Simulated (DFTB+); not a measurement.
DFTB+ input (SCC-DFTB): The folder sk holds the Slater-Koster set scc that CP2K ships.

```
Geometry = xyzFormat {
9

S     -0.00745418     0.00930076     1.18886061
C     -0.00314603     1.23475990    -0.01554078
C      0.00321953    -1.23485160     0.00381953
C      0.00610781     0.70120956    -1.27203811
C      0.00977370    -0.72102529    -1.26088861
H     -0.00764255     2.27441778     0.26701165
H      0.00407084    -2.26996127     0.30263693
H      0.01016329     1.29868792    -2.17207880
H      0.01694535    -1.33251200    -2.15145173
}
Hamiltonian = DFTB {
  SCC = Yes
  SCCTolerance = 1e-8
  MaxSCCIterations = 300
  Charge = 0
  SlaterKosterFiles = Type2FileNames {
    Prefix = "sk/"
    Separator = ""
    Suffix = ".spl"
    LowerCaseTypeName = Yes
  }
  MaxAngularMomentum {
    C = "p"
    H = "s"
    S = "d"
  }
  Filling = Fermi { Temperature [K] = 0 }
}
ParserOptions { ParserVersion = 14 }
```

Output:

```
|===============================================================================
|
|  DFTB+ development version
|
|  Copyright (C) 2006 - 2025  DFTB+ developers group
|
|===============================================================================
|
|  When publishing results obtained with DFTB+, please cite the following
|  reference:
|
|    Recent Developments in DFTB+, a Software Package for Efficient Atomistic
|    Quantum Mechanical Simulations, J. Phys. Chem. A 129, 5373−5390 (2025).
|    [https://doi.org/10.1021/acs.jpca.5c01146]
|
|  You should also cite additional publications crediting the parametrization
|  data you use. Please consult the documentation of the SK-files for the
|  references.
|
|===============================================================================

Reading input file 'dftb_in.hsd'
Parser version: 14

--------------------------------------------------------------------------------
Reading SK-files:
./sk/ss.spl
./sk/sc.spl
./sk/sh.spl
./sk/cc.spl
./sk/ch.spl
./sk/hh.spl
Done.

Processed input in HSD format written to 'dftb_pin.hsd'

Starting initialization...
--------------------------------------------------------------------------------
Mode:                        Static calculation
Self consistent charges:     Yes
SCC-tolerance:                 0.100000E-07
Max. scc iterations:                    300
Shell resolved Hubbard:      No
Spin polarisation:           No
Nr. of up electrons:            13.000000
Nr. of down electrons:          13.000000
Periodic boundaries:         No
Electronic solver:           Relatively robust
Mixer:                       Broyden mixer
Mixing parameter:                  0.200000
Nr. of chrg. vec. in memory:            300
Max. SCC-cycles:                        300
Electronic temperature:              0.100000E-07 H      0.272114E-06 eV
Initial charges:             Set automatically (system chrg:   0.000E+00)
Included shells:             S:  s, p, d
                             C:  s, p
                             H:  s
Extra options:
                             Mulliken analysis

--------------------------------------------------------------------------------

***  Geometry step: 0

 iSCC Total electronic   Diff electronic      SCC error
    1   -0.11086725E+02    0.00000000E+00    0.13900786E+00
    2   -0.11088612E+02   -0.11086725E+02    0.89755109E-01
    3   -0.11090149E+02   -0.18867412E-02    0.13869966E-01
    4   -0.11090178E+02   -0.15375835E-02    0.12863319E-02
    5   -0.11090178E+02   -0.29077715E-04    0.60112723E-03
    6   -0.11090178E+02   -0.30342399E-07    0.63453229E-04
    7   -0.11090178E+02   -0.21396721E-07    0.91359502E-06
>> Charges saved for restart in charges.bin
    8   -0.11090178E+02   -0.88953023E-09    0.58722804E-09

Total Energy:                      -10.8034717307 H         -293.9774 eV
Extrapolated to 0K:                -10.8034717307 H         -293.9774 eV
Total Mermin free energy:          -10.8034717307 H         -293.9774 eV
Force related energy:              -10.8034717307 H         -293.9774 eV

 Fermi distribution function

Calculation with static geometry

********************************************************************************
 iSCC Total electronic   Diff electronic      SCC error
    8   -0.11090178E+02   -0.88953023E-09    0.58722804E-09
********************************************************************************

 Total charge:    -0.00000000

 Atomic gross charges (e)
 Atom           Charge
    1      -0.00572903
    2      -0.07906323
    3      -0.07906323
    4      -0.08023664
    5      -0.08023664
    6       0.08438945
    7       0.08438945
    8       0.07777493
    9       0.07777493

Nr. of electrons (up):     26.00000000
Atom populations (up)
 Atom       Population
    1       6.00572903
    2       4.07906323
    3       4.07906323
    4       4.08023664
    5       4.08023664
    6       0.91561055
    7       0.91561055
    8       0.92222507
    9       0.92222507

l-shell populations (up)
 Atom Sh.   l       Population
    1   1   0       1.76750595
    1   2   1       4.04821763
    1   3   2       0.19000545
    2   1   0       1.24169637
    2   2   1       2.83736686
    3   1   0       1.24169637
    3   2   1       2.83736687
    4   1   0       1.21298731
    4   2   1       2.86724934
    5   1   0       1.21298730
    5   2   1       2.86724933
    6   1   0       0.91561055
    7   1   0       0.91561055
    8   1   0       0.92222507
    9   1   0       0.92222507

Orbital populations (up)
 Atom Sh.   l   m       Population  Label
    1   1   0   0       1.76750595  s
    1   2   1  -1       1.02659173  p_y
    1   2   1   0       1.34552747  p_z
    1   2   1   1       1.67609843  p_x
    1   3   2  -2       0.14015194  d_xy
    1   3   2  -1      -0.00777255  d_yz
    1   3   2   0       0.00281035  d_z2
    1   3   2   1       0.04140370  d_xz
    1   3   2   2       0.01341201  d_x2-y2
    2   1   0   0       1.24169637  s
    2   2   1  -1       0.89935716  p_y
    2   2   1   0       0.88995260  p_z
    2   2   1   1       1.04805710  p_x
    3   1   0   0       1.24169637  s
    3   2   1  -1       0.89830761  p_y
    3   2   1   0       0.89100432  p_z
    3   2   1   1       1.04805493  p_x
    4   1   0   0       1.21298731  s
    4   2   1  -1       0.92203140  p_y
    4   2   1   0       0.92213038  p_z
    4   2   1   1       1.02308756  p_x
    5   1   0   0       1.21298730  s
    5   2   1  -1       0.92205398  p_y
    5   2   1   0       0.92210775  p_z
    5   2   1   1       1.02308760  p_x
    6   1   0   0       0.91561055  s
    7   1   0   0       0.91561055  s
    8   1   0   0       0.92222507  s
    9   1   0   0       0.92222507  s

Fermi level:                        -0.1531950449 H           -4.1686 eV
Band energy:                       -10.6386994469 H         -289.4937 eV
TS:                                  0.0000000000 H            0.0000 eV
Band free energy (E-TS):           -10.6386994469 H         -289.4937 eV
Extrapolated E(0K):                -10.6386994469 H         -289.4937 eV
Input / Output electrons (q):     26.0000000000     26.0000000000

Energy H0:                         -11.0939198323 H         -301.8809 eV
Energy SCC:                          0.0037413497 H            0.1018 eV
Total Electronic energy:           -11.0901784826 H         -301.7791 eV
Repulsive energy:                    0.2867067519 H            7.8017 eV
Total energy:                      -10.8034717307 H         -293.9774 eV
Extrapolated to 0:                 -10.8034717307 H         -293.9774 eV
Total Mermin free energy:          -10.8034717307 H         -293.9774 eV
Force related energy:              -10.8034717307 H         -293.9774 eV

Non-constrained calculation

SCC converged

Dipole moment:    0.00107634   -0.00134297   -0.17166408 au
Dipole moment:    0.00273578   -0.00341350   -0.43632660 Debye
```
